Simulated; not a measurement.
## Property card for TiFe

TiFe:
```yaml
crystal:
  lattice:
    - [2.93820, 0.00000, 0.00000]
    - [0.00000, 2.93820, 0.00000]
    - [0.00000, 0.00000, 2.93820]
  atoms:
    - { symbol: Ti, position: [0.50000, 0.50000, 0.50000] }
    - { symbol: Fe, position: [0.00000, 0.00000, 0.00000] }
```

Space group Pm-3m (No. 221), CsCl type; conventional cell a = b = c = 2.938 Å, α = β = γ = 90.00°.

Method: r²SCAN (plane waves, PAW). Geometry: relaxed at this level of theory. Other levels are named where they apply.

### Cell and energy

* **Volume per atom**: 12.68 Å³
* **Density**: 6.79 g/cm³
* **Formation energy from the elements (no fitted shifts)**: -0.23 eV/atom

### Electronic structure

* **Electronic character**: metallic (no gap)
* **Density of states at the Fermi level**: 0.18 states/eV per atom (mean over ±0.08 eV)

### Magnetism

Magnetic order: non-magnetic (starting moments vanished)

### Mechanics

* **Bulk modulus (Birch–Murnaghan fit)**: 206 GPa
* **Pressure derivative B′**: 4.0

### Charges

* **Bader charges**: Ti +1.31, Fe -1.31 e

Measured values beside these (the calculation is for a static lattice, so differences also hold thermal and zero-point effects unless the basis says static lattice):

```tsv
quantity	measured	r²SCAN	basis and source
ΔH_f (eV/atom)	-0.23	-0.23	room temperature; 298 K; as given in Amanda Wang, Ryan Kingsbury, Matthew McDermott et al., Scientific Reports (2021), doi:10.1038/s41598-021-94550-5
```

The workflow started from an entry of the Crystallography Open Database (COD). Its standing as an ambient phase is unchecked. The cell was relaxed with r²SCAN under the symmetry of its start; its stability against distortions is not shown here. The workflow began spin-polarised and lost its moments. The references are the lowest solids computed at this level, not always the standard phases.

Potentials: the later of the program's two PAW sets.
